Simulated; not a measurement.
**CO (carbon monoxide) at B2PLYP/STO-3G**

What is the vertical ionisation energy of CO (carbon monoxide) at B2PLYP/STO-3G? 

Program for the calculation: unnamed code.

38 further runs of the same task are left out: 10 that didn't finish, 28 set aside as unsound or not needed.

**The experiment to reproduce.**

From NIST CCCBDB, for the gas: vertical ionisation energy 14.01 eV.

How close the calculation comes is told below.

## Step 1: The structure to begin with

The species is CO (2 atoms), meant as a singlet with charge 0. As SMILES, `[C-]#[O+]`. The coordinates come from a PBE0-D4/def2-TZVP relaxation.

Bond lengths: C1–O2 1.123 Å.

## Step 2: The energy at B2PLYP/STO-3G

Input file molecule.yaml:

```yaml
crystal:
  periodic: [false, false, false]
  atoms:
    - symbol: C
      position_ang: [0.479900, -0.155100, 0.247200]
    - symbol: O
      position_ang: [-0.479900, 0.155100, -0.247200]
basis:
  gaussian:
    orbitals: STO-3G
hamiltonian:
  xc: {name: B2PLYP}
correlation:
  frozen_orbitals: {C: 1, O: 1}
accuracy: high
```

Run with:

```bash
$ dft run molecule.yaml --threads 1 --pin off --max-ram 2610MiB --events-out events.jsonl --progress --plain --runs-dir runs
```

Standard output:

```text
Warning: RAYON_NUM_THREADS=1 ignored (pool sized by the plan → 1); use --threads N
Functional definition: B2PLYP
  name "B2PLYP"
  parameter a = 0.53
  parameter c = 0.27
  exchange = (1 - a)*b88_x + a*exact_x
  correlation = (1 - c)*lyp_c + c*(mp2_os + mp2_ss)
149 factors; integrals over basis functions are off by at most 8.6e-9 eV
mean field evaluation 1: about -3036.2278 eV, gradient 9.4e0 eV
mean field evaluation 2: about -3036.2173 eV, gradient 9.4e0 eV
mean field evaluation 4: about -3036.4615 eV, gradient 5.2e-1 eV
mean field evaluation 8: about -3036.4621 eV, gradient 2.1e-4 eV
mean field -3036.46207653 eV, -111.5879231245 hartree, gradient 3.1e-8 eV, S^2 0.000000; 0 other end points of the search recorded, 0 dependent functions left out
2 core orbitals not correlated: weight in the atoms' cores, before any rotation towards them, 1.000 or more for the frozen orbitals, at most 0.000 for the correlated occupied ones
reference -3036.46208570 eV, -111.5879234615 hartree; 5, 5 occupied and 3, 3 virtual orbitals, 149 factors
second order -4.67986221 eV of doubles, -0.00000000 eV of singles
Total energy: -3037.72564850 eV, -111.6343585378 hartree
```

Wall time 0.32 s (1 thread of Intel Xeon Platinum 8375C at 2.90GHz (Ice Lake), shared host).

## Step 3: The doublet cation at the same level

Input file run.yaml:

```yaml
crystal:
  periodic: [false, false, false]
  atoms:
    - symbol: C
      position_ang: [0.479900, -0.155100, 0.247200]
    - symbol: O
      position_ang: [-0.479900, 0.155100, -0.247200]
basis:
  gaussian: {orbitals: STO-3G}
total_charge: 1
magnetization: {spin_polarized: true, initial_magnetization: 1}
hamiltonian: {xc: {name: B2PLYP}}
correlation: {frozen_orbitals: {C: 1, O: 1}}
accuracy: high
```

Run with:

```bash
$ dft run run.yaml --threads 1 --pin off --max-ram 2610MiB --events-out events.jsonl --progress --plain --runs-dir runs
```

Standard output, shortened:

```text
Warning: RAYON_NUM_THREADS=1 ignored (pool sized by the plan → 1); use --threads N
Functional definition: B2PLYP
  name "B2PLYP"
[...]
149 factors; integrals over basis functions are off by at most 8.6e-9 eV
[...]
mean field -3024.35922421 eV, -111.1431515055 hartree, gradient 9.1e-9 eV, S^2 0.807615; 2 other end points of the search recorded, 0 dependent functions left out
2 core orbitals not correlated: weight in the atoms' cores, before any rotation towards them, 1.000 or more for the frozen orbitals, at most 0.000 for the correlated occupied ones
reference -3024.35923359 eV, -111.1431518502 hartree; 5, 4 occupied and 3, 4 virtual orbitals, 149 factors
second order -5.32950770 eV of doubles, -0.00000000 eV of singles
Total energy: -3025.79820067 eV, -111.1960329149 hartree
```

Run time: 0.69 s. Hardware: 1 thread of Intel Xeon Platinum 8375C at 2.90GHz (Ice Lake), shared host; peak memory 0.11 GiB.

## Step 4: Outcome

Level: B2PLYP/STO-3G, 2 core orbitals frozen.

```
                                          quantity          value
                          singlet CO: total energy  -111.63436 Eh
                      doublet cation: total energy  -111.19603 Eh
                              doublet cation: ⟨S²⟩          0.808
vertical ionisation energy (to the doublet cation)      11.927 eV
```

The vertical ionisation energy comes to 11.93 eV (1151 kJ/mol). The measured vertical value is 14.01 eV (NIST CCCBDB): this level is 2.08 eV (15 %) too low. In a minimal basis such a difference can be off by several eV, whatever the method.
